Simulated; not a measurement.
Rock-salt LiBr was calculated with r²SCAN (plane waves, PAW).

Settings: plane-wave cutoff 560 eV, 10×10×10 k mesh, Fermi–Dirac smearing 0.01 eV, scalar-relativistic PAW data made under PBE.

Pressure at four volumes; x = ln(V/20.570 Å³). One pressure is withheld.

| V (Å³/atom) | x | P (GPa) |
|---|---|---|
| 19.336 | -0.0619 | 1.978 |
| 20.570 | 0.0000 | 0.001 |
| 21.393 | 0.0392 | -1.002 |
| 21.805 | 0.0583 | ? |

**Question.** Pass a parabola P(x) through the three rows shown, estimate the bulk modulus and its pressure derivative near zero pressure, and predict the withheld pressure.

**Answer.** Slopes between the rows: (0.001 − (1.978))/(0.0000 − (-0.0619)) = -31.94 and (-1.002 − (0.001))/(0.0392 − (0.0000)) = -25.59 GPa. Their difference over the span 0.1011 is c = 6.35/0.1011 = 62.8 GPa, so P(x) = 1.978 + (-31.94)(x − (-0.0619)) + 62.8 (x − (-0.0619))(x − (0.0000)). At the middle row B = −dP/dx = −[-31.94 + 62.8 × 0.0619] = 28.1 GPa, and B′ = dB/dP = 2c/B = 4.5. At x = 0.0583 the parabola gives -1.421 GPa; the run gives -1.427 GPa. The Birch–Murnaghan fit to the energies at all volumes has B0 = 27.9 GPa and B′ = 4.4.

Measured, for comparison: bulk modulus 26.3 GPa (4 K, zero-point motion not removed; as tabulated in Doll and Stoll (1998), arXiv:cond-mat/9801031). Computed (rounded) less measured: bulk modulus +6 %.
